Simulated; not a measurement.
# Data sheet: CaF2 (DFT)

CaF2:
```yaml
crystal:
  lattice:
    - [0.00000, 2.73413, 2.73413]
    - [2.73413, 0.00000, 2.73413]
    - [2.73413, 2.73413, 0.00000]
  atoms:
    - { symbol: Ca, position: [0.00000, 0.00000, 0.00000] }
    - { symbol: F, position: [0.75000, 0.75000, 0.75000] }
    - { symbol: F, position: [0.25000, 0.25000, 0.25000] }
```

Space group Fm-3m (No. 225), fluorite; conventional cell a = b = c = 5.468 Å, α = β = γ = 90.00°.

Method: DFT-HSE06 with PAW potentials. The cell and atoms are relaxed at this level. Other levels are named where they apply.

**Cell and energy**

```json
{
 "volume_per_atom": "13.63 Å³",
 "density": "3.17 g/cm³"
}
```

**Electronic structure**

```json
{
 "band_gap": "9.34 eV (indirect)",
 "valence_band_maximum": "at X",
 "conduction_band_minimum": "at Γ",
 "smallest_direct_gap_on_the_standard_path": "9.61 eV"
}
```

**Mechanics**

```json
{
  "Bulk modulus (Birch–Murnaghan fit)": "83.3 GPa",
  "Pressure derivative B′": "4.5"
}
```

**Charges**

```json
{
  "bader_charges": "Ca +1.72, F -0.86 e"
}
```

Measured values beside these (the calculation is for a static lattice, so differences also hold thermal and zero-point effects unless the basis says static lattice):

| quantity | measured | HSE06 | basis and source |
|---|---|---|---|
| gap (eV) | 11.80 | 9.34 | indirect; temperature not stated; as given in E. Cadelano, G. Cappellini, The European Physical Journal B (2011), arXiv:1107.5962 |
| a (Å) | 5.466 | 5.468 | temperature not stated; as given in M. Råsander, M. A. Moram, The Journal of Chemical Physics (2015), arXiv:1505.02379 |
| B₀ (GPa) | 83.0 | 83.3 | temperature not stated; as given in On the Morphology of Group II Metal Fluoride Nanocrystals at Finite Temperature and Partial Pressure of HF, PMC6154342 |

The cell was relaxed with HSE06 under the symmetry of its start. The hybrid was solved on a coarse mesh, the path and, where they were found, the r²SCAN edge points; its band edges are the extreme levels among these.

Potentials: the earlier of the program's two PAW sets. The files were generated under PBE; for other functionals the program regenerates the frozen cores, and for LDA and PBEsol the local potential too.
